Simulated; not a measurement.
# SiH₅ (doublet): one geometry, many settings at distance Si1–H5 along a hydrogen transfer = 1.845 Å

Aim: run SiH₅ (doublet) at one geometry under a spread of methods and options, and see what each costs and gives.

The runs use an electronic-structure code, Gaussian basis; the settings change from run to run.

10 further runs of the same task are left out: 5 that didn't finish, 5 set aside as unsound or not needed.

### 1 The geometry

The geometry derives from fragments relaxed apart (PBE0/def2-TZVP) and kept rigid, so it is no stationary point. A hydrogen atom is moved between rigid fragments.

6 atoms, charge 0, spin multiplicity 2.

Atoms are counted from 1 here; the program's logs count them from 0.

Bond lengths: Si1–H2 1.485 Å, Si1–H3 1.485 Å, Si1–H4 1.485 Å. Angles: H2–Si1–H3 109.5°, H2–Si1–H4 109.5°, H3–Si1–H4 109.5°.

### 2 NEVPT4(SD)(5,4)/STO-3G

Contents of in.yaml:

```yaml
crystal:
  periodic: [false, false, false]
  atoms:
    - {symbol: Si, position_ang: [-0.097990, 0.000000, 0.000000]}
    - {symbol: H, position_ang: [-0.592862, 1.399708, 0.000000]}
    - {symbol: H, position_ang: [-0.592862, -0.699854, 1.212183]}
    - {symbol: H, position_ang: [-0.592862, -0.699854, -1.212183]}
    - {symbol: H, position_ang: [1.747010, 0.000000, 0.000000]}
    - {symbol: H, position_ang: [2.762010, 0.000000, 0.000000]}
basis:
  gaussian: {orbitals: STO-3G}
magnetization: {spin_polarized: false, initial_magnetization: 1}
correlation: {method: fic_nevpt4_sd, electrons: outside_noble_gas, active_space: {window: {electrons: 5, orbitals: 4}, states: [{multiplicity: 2, weights: [0.5, 0.5, 1]}], root: 2}}
```

The run is started by

```console
$ dft run in.yaml --threads 1 --pin off --events-out ev --progress --plain --max-ram 2393MiB
```

Output:

```text
Functional definition: HF
  name "HF"
  cite "Fock, Z. Phys. 61, 126 (1930) doi:10.1007/BF01340294"
  parent pbe
  exchange = exact_x
  correlation = 0
220 factors; integrals over basis functions are off by at most 3.2e-8 eV
mean field evaluation 1: about -7845.5604 eV, gradient 7.0e0 eV
mean field evaluation 2: about -7845.5628 eV, gradient 7.0e0 eV
mean field evaluation 4: about -7845.9557 eV, gradient 4.9e-1 eV
mean field evaluation 8: about -7845.9595 eV, gradient 4.1e-3 eV
mean field -7845.95951951 eV, -288.3336941597 hartree, gradient 1.0e-6 eV, S^2 0.750000; 0 other end points of the search recorded, 0 dependent functions left out
reference -7845.95951951 eV, -288.3336941597 hartree; 10, 9 occupied and 4, 5 virtual orbitals, 220 factors
state -7846.17046417 eV, -288.3414462328 hartree
state -7838.16344376 eV, -288.0471936603 hartree
state -7838.14642001 eV, -288.0465680489 hartree
state -7846.17046417 eV, -288.3414462328 hartree; corrected -7848.36330137 eV, -288.4220315138 hartree
state -7838.16344376 eV, -288.0471936603 hartree; corrected -7840.44287637 eV, -288.1309612634 hartree
state -7838.14642001 eV, -288.0465680489 hartree; corrected -7840.50557094 eV, -288.1332652464 hartree
Total energy: -7840.50557094 eV, -288.1332652464 hartree
```

Run time: 0.42 s. Hardware: 1 thread of Arm Neoverse V1, shared host.

From the report: 24 determinants; active occupations (of the averaged states) 1.75, 1.72, 1.50, 0.04.

### 3 MP2 on UHF/def2-SVP

in.yaml: that of step 2 with these lines changed.

```diff
@@ -10,4 +10,4 @@
 basis:
-  gaussian: {orbitals: STO-3G}
-magnetization: {spin_polarized: false, initial_magnetization: 1}
-correlation: {method: fic_nevpt4_sd, electrons: outside_noble_gas, active_space: {window: {electrons: 5, orbitals: 4}, states: [{multiplicity: 2, weights: [0.5, 0.5, 1]}], root: 2}}
+  gaussian: {orbitals: def2-SVP}
+magnetization: {spin_polarized: true, initial_magnetization: 1}
+correlation: {method: mp2, electrons: all}
```

The command is unchanged.

Output:

```text
Functional definition: HF
  name "HF"
  cite "Fock, Z. Phys. 61, 126 (1930) doi:10.1007/BF01340294"
  parent pbe
  exchange = exact_x
  correlation = 0
426 factors; integrals over basis functions are off by at most 1.2e-3 eV
mean field evaluation 1: about -7934.7382 eV, gradient 7.7e0 eV
mean field evaluation 2: about -7934.7425 eV, gradient 7.7e0 eV
mean field evaluation 4: about -7935.5579 eV, gradient 1.1e0 eV
mean field evaluation 8: about -7935.5916 eV, gradient 2.7e-3 eV
mean field -7935.59163063 eV, -291.6276134885 hartree, gradient 3.3e-6 eV, S^2 0.792433; 0 other end points of the search recorded, 0 dependent functions left out
reference -7935.59163063 eV, -291.6276134885 hartree; 10, 9 occupied and 33, 34 virtual orbitals, 426 factors
second order -3.61501800 eV of doubles, -0.00000000 eV of singles
Total energy: -7939.20664863 eV, -291.7604629496 hartree
```

Wall time 0.24 s (1 thread of Arm Neoverse V1, shared host).

From the report: ⟨S²⟩ of the determinant 0.792 (pure doublet: 0.75).

### 4 NEVPT4(SD)(5,5)/def2-mTZVP

in.yaml: that of step 3 with these lines changed.

```diff
@@ -10,4 +10,5 @@
 basis:
-  gaussian: {orbitals: def2-SVP}
-magnetization: {spin_polarized: true, initial_magnetization: 1}
-correlation: {method: mp2, electrons: all}
+  gaussian: {orbitals: def2-mTZVP}
+magnetization: {spin_polarized: false, initial_magnetization: 1}
+correlation: {method: fic_nevpt4_sd, electrons: valence, active_space: {window: {electrons: 5, orbitals: 5}}}
+scf: {lower_state_search: full}
```

Launched as before.

Output, shortened:

```text
Functional definition: HF
  name "HF"
  cite "Fock, Z. Phys. 61, 126 (1930) doi:10.1007/BF01340294"
  parent pbe
[...]
366 factors; integrals over basis functions are off by at most 7.8e-4 eV
[...]
mean field -7937.71383638 eV, -291.7056031113 hartree, gradient 5.1e-6 eV, S^2 0.750000; 3 other end points of the search recorded, 0 dependent functions left out
reference -7937.71383638 eV, -291.7056031113 hartree; 10, 9 occupied and 27, 28 virtual orbitals, 366 factors
state -7938.88020176 eV, -291.7484662486 hartree
state -7938.88020176 eV, -291.7484662486 hartree; corrected -7941.20315350 eV, -291.8338331505 hartree
state -7938.49430278 eV, -291.7342847224 hartree
state -7938.49430278 eV, -291.7342847224 hartree; corrected -7941.19105469 eV, -291.8333885272 hartree
state -7938.88020176 eV, -291.7484662486 hartree; corrected -7941.20315350 eV, -291.8338331505 hartree
Total energy: -7941.20315350 eV, -291.8338331505 hartree
```

It took 1.2 s on 1 thread of Arm Neoverse V1, shared host.

From the report: 100 determinants; active occupations 1.98, 1.96, 1.00, 0.04, 0.02.

### 5 CCSDT/6-31G

in.yaml: that of step 4 with these lines changed.

```diff
@@ -10,5 +10,5 @@
 basis:
-  gaussian: {orbitals: def2-mTZVP}
-magnetization: {spin_polarized: false, initial_magnetization: 1}
-correlation: {method: fic_nevpt4_sd, electrons: valence, active_space: {window: {electrons: 5, orbitals: 5}}}
-scf: {lower_state_search: full}
+  gaussian: {orbitals: 6-31G}
+magnetization: {spin_polarized: true, initial_magnetization: 1}
+hamiltonian: {xc: {name: PBE}}
+correlation: {method: ccsdt, electrons: valence}
```

Same command.

Output, shortened:

```text
Functional definition: PBE
  name "PBE"
  cite "Perdew, Burke & Ernzerhof, Phys. Rev. Lett. 77, 3865 (1996) doi:10.1103/PhysRevLett.77.3865"
  parent pbe
[...]
507 factors; integrals over basis functions are off by at most 9.4e-8 eV
[...]
mean field -7950.27056480 eV, -292.1670543696 hartree, gradient 3.0e-6 eV, S^2 0.756027; 0 other end points of the search recorded, 0 dependent functions left out
5 core orbitals not correlated: weight in the atoms' cores, before any rotation towards them, 1.000 or more for the frozen orbitals, at most 0.000 for the correlated occupied ones
reference -7935.93277816 eV, -291.6401504290 hartree; 5, 4 occupied and 13, 14 virtual orbitals, 507 factors
second order -1.96852342 eV of doubles, -0.20209415 eV of singles
cycle   1  -2.64483581 eV  change   -4.8e-1 eV  update   5.8e-2
[...]
cycle  12  -2.92863921 eV  change   -5.6e-7 eV  update   9.2e-7
Total energy: -7938.86141737 eV, -291.7477759349 hartree
```

Wall time 1.7 s (1 thread of Arm Neoverse V1, shared host).

From the report: ⟨S²⟩ of the determinant 0.756 (pure doublet: 0.75); correlation -2.9286 eV; T1 0.019; largest double amplitude 0.07. The orbitals are Kohn-Sham ones, so correlation energy and T1 don't compare with those on Hartree-Fock orbitals.

### 6 MP2 on ROHF/6-31G

in.yaml: that of step 5 with these lines changed.

```diff
@@ -11,4 +11,3 @@
   gaussian: {orbitals: 6-31G}
-magnetization: {spin_polarized: true, initial_magnetization: 1}
-hamiltonian: {xc: {name: PBE}}
-correlation: {method: ccsdt, electrons: valence}
+magnetization: {spin_polarized: false, initial_magnetization: 1}
+correlation: {method: mp2, electrons: outside_noble_gas}
```

Same command.

Output:

```text
Functional definition: HF
  name "HF"
  cite "Fock, Z. Phys. 61, 126 (1930) doi:10.1007/BF01340294"
  parent pbe
  exchange = exact_x
  correlation = 0
300 factors; integrals over basis functions are off by at most 6.4e-4 eV
mean field evaluation 1: about -7935.6575 eV, gradient 7.3e0 eV
mean field evaluation 2: about -7935.6601 eV, gradient 7.3e0 eV
mean field evaluation 4: about -7936.0350 eV, gradient 2.8e-1 eV
mean field evaluation 8: about -7936.0364 eV, gradient 1.9e-6 eV
mean field -7936.03638069 eV, -291.6439577515 hartree, gradient 5.9e-6 eV, S^2 0.750000; 0 other end points of the search recorded, 0 dependent functions left out
mean field evaluation 16: about -7936.2958 eV, gradient 1.4e-1 eV
5 core orbitals not correlated: weight in the atoms' cores, before any rotation towards them, 1.000 or more for the frozen orbitals, at most 0.000 for the correlated occupied ones
reference -7936.03638069 eV, -291.6439577515 hartree; 5, 4 occupied and 13, 14 virtual orbitals, 300 factors
second order -1.93108483 eV of doubles, -0.10923721 eV of singles
Total energy: -7938.07670272 eV, -291.7189382033 hartree
```

Wall time 0.15 s (1 thread of Arm Neoverse V1, shared host).

### 7 CCSD on ROHF/6-31G

in.yaml: that of step 6 with these lines changed.

```diff
@@ -12,2 +12,3 @@
 magnetization: {spin_polarized: false, initial_magnetization: 1}
-correlation: {method: mp2, electrons: outside_noble_gas}
+correlation: {method: ccsd, electrons: outside_noble_gas}
+scf: {lower_state_search: light}
```

The command is unchanged.

Output, shortened:

```text
Functional definition: HF
  name "HF"
  cite "Fock, Z. Phys. 61, 126 (1930) doi:10.1007/BF01340294"
  parent pbe
[...]
300 factors; integrals over basis functions are off by at most 6.4e-4 eV
[...]
mean field -7936.03638069 eV, -291.6439577515 hartree, gradient 5.9e-6 eV, S^2 0.750000; 0 other end points of the search recorded, 0 dependent functions left out
[...]
5 core orbitals not correlated: weight in the atoms' cores, before any rotation towards them, 1.000 or more for the frozen orbitals, at most 0.000 for the correlated occupied ones
reference -7936.03638069 eV, -291.6439577515 hartree; 5, 4 occupied and 13, 14 virtual orbitals, 300 factors
second order -1.93108483 eV of doubles, -0.10923721 eV of singles
cycle   1  -2.57079731 eV  change   -5.3e-1 eV  update   6.3e-2
[...]
cycle  10  -2.85137767 eV  change   -5.6e-6 eV  update   3.0e-6
Total energy: -7938.88775836 eV, -291.7487439483 hartree
```

Run time: 0.33 s. Hardware: 1 thread of Arm Neoverse V1, shared host.

From the report: correlation -2.8514 eV; T1 0.023; largest double amplitude 0.07.

### 8 CCSDT on ROHF/6-31G*

in.yaml: that of step 7 with these lines changed.

```diff
@@ -10,5 +10,5 @@
 basis:
-  gaussian: {orbitals: 6-31G}
+  gaussian: {orbitals: "6-31G*"}
 magnetization: {spin_polarized: false, initial_magnetization: 1}
-correlation: {method: ccsd, electrons: outside_noble_gas}
-scf: {lower_state_search: light}
+correlation: {method: ccsdt, electrons: all}
+scf: {lower_state_search: full}
```

The command is unchanged.

Output, shortened:

```text
Functional definition: HF
  name "HF"
  cite "Fock, Z. Phys. 61, 126 (1930) doi:10.1007/BF01340294"
  parent pbe
[...]
566 factors; integrals over basis functions are off by at most 9.5e-8 eV
[...]
mean field -7937.17474265 eV, -291.6857917822 hartree, gradient 1.8e-6 eV, S^2 0.750000; 3 other end points of the search recorded, 0 dependent functions left out
reference -7937.17474265 eV, -291.6857917822 hartree; 10, 9 occupied and 19, 20 virtual orbitals, 566 factors
second order -2.77178496 eV of doubles, -0.12032543 eV of singles
cycle   1  -3.45623739 eV  change   -5.6e-1 eV  update   6.8e-2
[...]
cycle  12  -3.83185291 eV  change   -1.4e-7 eV  update   1.5e-6
Total energy: -7941.00659557 eV, -291.8266097795 hartree
```

Run time: 9 s. Hardware: 1 thread of Arm Neoverse V1, shared host.

From the report: correlation -3.8319 eV; T1 0.018; largest double amplitude 0.07.

### 9 All runs side by side

Where basis and cores are those of an earlier FCI/6-31G run (-7938.9310 eV), and the state is the same kind, the miss against it is given.

```tsv
level	correlated	functions	energy (eV)	from FCI (meV)	time
NEVPT4(SD)(5,4)/STO-3G (excited root 2 of an average)	outside noble gas	14	-7840.5056		0.42 s
MP2 on UHF/def2-SVP	all	43	-7939.2066		0.24 s
NEVPT4(SD)(5,5)/def2-mTZVP	valence	37	-7941.2032		1.2 s
CCSDT/6-31G (on PBE orbitals)	valence	23	-7938.8614	69.6	1.7 s
MP2 on ROHF/6-31G	outside noble gas	23	-7938.0767	854.3	0.15 s
CCSD on ROHF/6-31G	outside noble gas	23	-7938.8878	43.3	0.33 s
CCSDT on ROHF/6-31G*	all	29	-7941.0066		9 s
```

### 10 Results

```
quantity                      value
    runs                          7
quickest  MP2 on ROHF/6-31G, 0.15 s
 slowest  CCSDT on ROHF/6-31G*, 9 s
```

What this shows: Total energies in different bases, with other cores or another treatment of relativity can't be set against each other. CCSDT on ROHF/6-31G* took 60 times as long as MP2 on ROHF/6-31G; the jobs differ in more than the method. Among the correlated runs with a miss given, it spans +43 to +854 meV. Cores frozen from Kohn-Sham orbitals shift the total energy.
